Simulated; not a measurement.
# BSiHO (triplet): one geometry, many settings at distance O2–Si3 = 1.506 Å, part 2 of 2

Gaussian basis; the settings change from run to run. Earlier steps stand in the parts before.

## 8. CCSD(T)/cc-pVDZ

File in.yaml:

```yaml
crystal:
  periodic: [false, false, false]
  atoms:
    - {symbol: B, position_ang: [0.000012, -0.288289, 0.817860]}
    - {symbol: O, position_ang: [-0.000018, -0.170305, -0.478032]}
    - {symbol: Si, position_ang: [0.000001, -0.118825, -1.983152]}
    - {symbol: H, position_ang: [0.000004, 0.577418, 1.643323]}
basis:
  gaussian: {orbitals: cc-pVDZ}
magnetization: {spin_polarized: false, initial_magnetization: 2}
hamiltonian: {xc: {name: PBE}}
correlation: {method: ccsd_t, electrons: outside_noble_gas}
scf: {lower_state_search: off}
output: {forces: true}
```

Launch:

```console
dft run in.yaml --threads 1 --pin off --events-out ev --progress --plain --max-ram 2393MiB
```

Log:

```text
Functional definition: PBE
  name "PBE"
  cite "Perdew, Burke & Ernzerhof, Phys. Rev. Lett. 77, 3865 (1996) doi:10.1103/PhysRevLett.77.3865"
  parent pbe
  parameter kappa = 0.804
  parameter beta = 0.06672455060314922
  exchange = pbe_x(kappa = kappa, mu = beta*pi^2/3)
  correlation = pbe_c(beta = beta)
these checks for a lower state are left out or cut short: starts, cluster_reference, orbital_swaps, neighbouring_geometries, increment
487 factors; integrals over basis functions are off by at most 8.9e-4 eV
mean field evaluation 1: about -10599.5020 eV, gradient 5.5e1 eV
mean field evaluation 2: about -10599.4992 eV, gradient 5.5e1 eV
mean field evaluation 4: about -10606.2057 eV, gradient 1.3e1 eV
mean field evaluation 8: about -10607.0514 eV, gradient 4.2e-1 eV
mean field evaluation 16: about -10607.0519 eV, gradient 1.3e-3 eV
mean field -10607.05189080 eV, -389.8019672690 hartree, gradient 3.8e-6 eV, S^2 2.000000; 0 other end points of the search recorded, 0 dependent functions left out
7 core orbitals not correlated: weight in the atoms' cores, before any rotation towards them, 1.000 or more for the frozen orbitals, at most 0.000 for the correlated occupied ones
reference -10583.64450483 eV, -388.9417617006 hartree; 8, 6 occupied and 36, 38 virtual orbitals, 487 factors
second order -9.33842992 eV of doubles, -0.65087862 eV of singles
cycle   1  -9.67341956 eV  change    3.3e-1 eV  update   1.1e-1
cycle   2  -10.02502131 eV  change   -3.5e-1 eV  update   5.7e-2
cycle   3  -10.18242322 eV  change   -1.6e-1 eV  update   2.6e-2
cycle   4  -10.19523019 eV  change   -1.3e-2 eV  update   1.6e-2
cycle   5  -10.21489557 eV  change   -2.0e-2 eV  update   9.5e-3
cycle   6  -10.21663791 eV  change   -1.7e-3 eV  update   3.0e-3
cycle   7  -10.21720121 eV  change   -5.6e-4 eV  update   1.2e-3
cycle   8  -10.21774208 eV  change   -5.4e-4 eV  update   3.7e-4
cycle   9  -10.21752808 eV  change    2.1e-4 eV  update   1.4e-4
cycle  10  -10.21755117 eV  change   -2.3e-5 eV  update   6.2e-5
cycle  11  -10.21757033 eV  change   -1.9e-5 eV  update   3.1e-5
cycle  12  -10.21755010 eV  change    2.0e-5 eV  update   1.5e-5
cycle  13  -10.21756128 eV  change   -1.1e-5 eV  update   7.1e-6
cycle  14  -10.21755971 eV  change    1.6e-6 eV  update   2.8e-6
cycle  15  -10.21755871 eV  change    9.9e-7 eV  update   1.1e-6
cycle  16  -10.21755903 eV  change   -3.1e-7 eV  update   4.9e-7
perturbative correction -0.33778734 eV, -0.0124134556 hartree
the calculation of the forces begins
Total energy: -10594.19985119 eV, -389.3296635248 hartree
Atom 0 at     0.000012    -0.288289     0.817860 Å, force     0.000032    -0.775054     2.207448 eV/Å
Atom 1 at    -0.000018    -0.170305    -0.478032 Å, force    -0.000095     0.078995     6.430818 eV/Å
Atom 2 at     0.000001    -0.118825    -1.983152 Å, force     0.000075     0.308211    -8.723904 eV/Å
Atom 3 at     0.000004     0.577418     1.643323 Å, force    -0.000012     0.387848     0.085638 eV/Å
Dipole moment:    -0.000000     0.083548    -0.034101 e Å
Checks for a lower state left out: starts, cluster_reference, orbital_swaps, neighbouring_geometries, increment
```

Run time: 21 s. Hardware: 1 thread of Intel Xeon at 2.50GHz, shared host.

From the report: correlation -10.5553 eV; T1 0.057; largest double amplitude 0.09. The orbitals are Kohn-Sham ones, so correlation energy and T1 don't compare with those on Hartree-Fock orbitals.

## 9. BCCD on UHF/cc-pVDZ

File in.yaml:

```yaml
crystal:
  periodic: [false, false, false]
  atoms:
    - {symbol: B, position_ang: [0.000012, -0.288289, 0.817860]}
    - {symbol: O, position_ang: [-0.000018, -0.170305, -0.478032]}
    - {symbol: Si, position_ang: [0.000001, -0.118825, -1.983152]}
    - {symbol: H, position_ang: [0.000004, 0.577418, 1.643323]}
basis:
  gaussian: {orbitals: cc-pVDZ, fitting: {mean_field: def2-universal-jkfit}, point_charges: [{charge: 0.50, position_ang: [4.944, -0.270, -0.560]}]}
magnetization: {spin_polarized: true, initial_magnetization: 2}
correlation: {method: bccd, electrons: outside_noble_gas}
scf: {lower_state_search: full}
```

The command is unchanged.

Log:

```text
Functional definition: HF
  name "HF"
  cite "Fock, Z. Phys. 61, 126 (1930) doi:10.1007/BF01340294"
  parent pbe
  exchange = exact_x
  correlation = 0
298 factors; integrals over basis functions are off by at most 2.6e-1 eV
mean field evaluation 1: about -10582.7275 eV, gradient 2.0e1 eV
mean field evaluation 2: about -10584.2979 eV, gradient 1.3e1 eV
mean field evaluation 4: about -10585.1368 eV, gradient 9.0e-1 eV
mean field evaluation 8: about -10582.7272 eV, gradient 2.0e1 eV
mean field evaluation 16: about -10584.8651 eV, gradient 3.0e0 eV
mean field evaluation 32: about -10585.1531 eV, gradient 1.8e-1 eV
mean field evaluation 64: about -10585.1555 eV, gradient 8.9e-6 eV
mean field evaluation 96: about -10571.0572 eV, gradient 4.1e1 eV
mean field evaluation 128: about -10582.7436 eV, gradient 2.0e-2 eV
mean field evaluation 160: about -10583.3029 eV, gradient 4.0e-1 eV
mean field -10585.15546849 eV, -388.9972885910 hartree, gradient 4.5e-6 eV, S^2 2.025111; 13 other end points of the search recorded, 0 dependent functions left out
determinant -10585.15546849 eV, -388.9972885910 hartree, with singles and doubles -10594.04390894 eV, -389.3239327525 hartree
determinant -10584.80228348 eV, -388.9843092813 hartree, with singles and doubles -10593.51528388 eV, -389.3045061399 hartree
determinant -10582.74340944 eV, -388.9086470559 hartree, with singles and doubles -10591.61088484 eV, -389.2345207660 hartree
determinant -10585.15546849 eV, -388.9972885910 hartree, with singles and doubles -10594.04656947 eV, -389.3240305253 hartree
determinant -10584.80228348 eV, -388.9843092813 hartree, with singles and doubles -10593.51558456 eV, -389.3045171897 hartree
7 core orbitals not correlated: weight in the atoms' cores, before any rotation towards them, 1.000 or more for the frozen orbitals, at most 0.000 for the correlated occupied ones
reference -10585.15546849 eV, -388.9972885910 hartree; 8, 6 occupied and 36, 38 virtual orbitals, 298 factors
second order -8.08371641 eV of doubles, -0.00000000 eV of singles
cycle   1  -8.86274872 eV  change    2.8e-2 eV  update   1.5e-2
cycle   2  -8.86616503 eV  change   -3.4e-3 eV  update   4.9e-3
cycle   3  -8.86461305 eV  change    1.6e-3 eV  update   2.4e-3
cycle   4  -8.86239854 eV  change    2.2e-3 eV  update   1.6e-3
cycle   5  -8.86313706 eV  change   -7.4e-4 eV  update   1.0e-3
cycle   6  -8.86305561 eV  change    8.1e-5 eV  update   4.9e-4
cycle   7  -8.86290419 eV  change    1.5e-4 eV  update   2.1e-4
cycle   8  -8.86294079 eV  change   -3.7e-5 eV  update   9.2e-5
cycle   9  -8.86296104 eV  change   -2.0e-5 eV  update   4.0e-5
cycle  10  -8.86295911 eV  change    1.9e-6 eV  update   2.0e-5
cycle  11  -8.86296148 eV  change   -2.4e-6 eV  update   1.5e-5
Total energy: -10594.01842997 eV, -389.3229964176 hartree
```

Wall time 24 s (1 thread of Intel Xeon at 2.50GHz, shared host).

From the report: ⟨S²⟩ of the determinant 2.025 (pure triplet: 2.00); correlation -8.8630 eV; largest double amplitude 0.10.

## 10. CASSCF(10,6)/STO-3G

File in.yaml:

```yaml
crystal:
  periodic: [false, false, false]
  atoms:
    - {symbol: B, position_ang: [0.000012, -0.288289, 0.817860]}
    - {symbol: O, position_ang: [-0.000018, -0.170305, -0.478032]}
    - {symbol: Si, position_ang: [0.000001, -0.118825, -1.983152]}
    - {symbol: H, position_ang: [0.000004, 0.577418, 1.643323]}
basis:
  gaussian: {orbitals: STO-3G}
magnetization: {spin_polarized: false, initial_magnetization: 2}
correlation: {active_space: {window: {electrons: 10, orbitals: 6}}}
accuracy: high
```

Same command.

Log:

```text
Functional definition: HF
  name "HF"
  cite "Fock, Z. Phys. 61, 126 (1930) doi:10.1007/BF01340294"
  parent pbe
  exchange = exact_x
  correlation = 0
349 factors; integrals over basis functions are off by at most 2.3e-8 eV
mean field evaluation 1: about -10455.9204 eV, gradient 1.2e1 eV
mean field evaluation 2: about -10455.9800 eV, gradient 1.2e1 eV
mean field evaluation 4: about -10457.4409 eV, gradient 2.1e0 eV
mean field evaluation 8: about -10457.4770 eV, gradient 1.0e-2 eV
mean field evaluation 16: about -10457.1640 eV, gradient 1.7e0 eV
mean field -10457.47703871 eV, -384.3051928402 hartree, gradient 8.6e-8 eV, S^2 2.000000; 4 other end points of the search recorded, 0 dependent functions left out
reference -10457.47703871 eV, -384.3051928402 hartree; 15, 13 occupied and 5, 7 virtual orbitals, 349 factors
state -10457.47781219 eV, -384.3052212648 hartree
Total energy: -10457.47781219 eV, -384.3052212648 hartree
```

Run time: 4.2 s. Hardware: 1 thread of Intel Xeon at 2.50GHz, shared host.

From the report: 36 determinants; active occupations 2.00, 2.00, 2.00, 2.00, 1.00, 1.00.

## 11. All runs side by side

Where basis and cores are those of an earlier UCCSDT(Q)/cc-pVDZ run (-10594.3635 eV), and the state is the same kind, the miss against it is given.

| level | correlated | functions | energy (eV) | from UCCSDT(Q) (meV) | time |
| --- | --- | --- | --- | --- | --- |
| BCCD on UHF/6-31G (beside a point charge) | valence | 33 | -10588.4905 |  | 11 s |
| MP2 on UHF/cc-pVDZ | outside noble gas | 51 | -10593.2330 | 1130.5 | 5.5 s |
| CISD/cc-pVDZ (relativity set) | valence | 51 | -10609.4391 |  | 19 s |
| CCSD/cc-pVDZ (on PBE0 orbitals) | all | 51 | -10594.2805 |  | 32 s |
| CCSD(T)/STO-3G (on PBE0 orbitals) | all | 20 | -10461.1426 |  | 4.9 s |
| CCSD on ROHF/6-31G (beside a point charge) | valence | 33 | -10588.4622 |  | 18 s |
| CCSD(T)/cc-pVDZ (on PBE orbitals) | outside noble gas | 51 | -10594.1999 | 163.7 | 21 s |
| BCCD on UHF/cc-pVDZ (beside a point charge) | outside noble gas | 51 | -10594.0184 |  | 24 s |
| CASSCF(10,6)/STO-3G |  | 20 | -10457.4778 |  | 4.2 s |

## 12. What came out

This closing draws on all 2 parts.

| quantity | value |
| --- | --- |
| runs | 9 |
| quickest | CASSCF(10,6)/STO-3G, 4.2 s |
| slowest | CCSD/cc-pVDZ (on PBE0 orbitals), 32 s |

**Reading.** Total energies in different bases, with other cores or another treatment of relativity can't be set against each other. CCSD/cc-pVDZ (on PBE0 orbitals) took 8 times as long as CASSCF(10,6)/STO-3G; the jobs differ in more than the method. Among the correlated runs with a miss given, it spans +164 to +1131 meV. Cores frozen from Kohn-Sham orbitals shift the total energy.
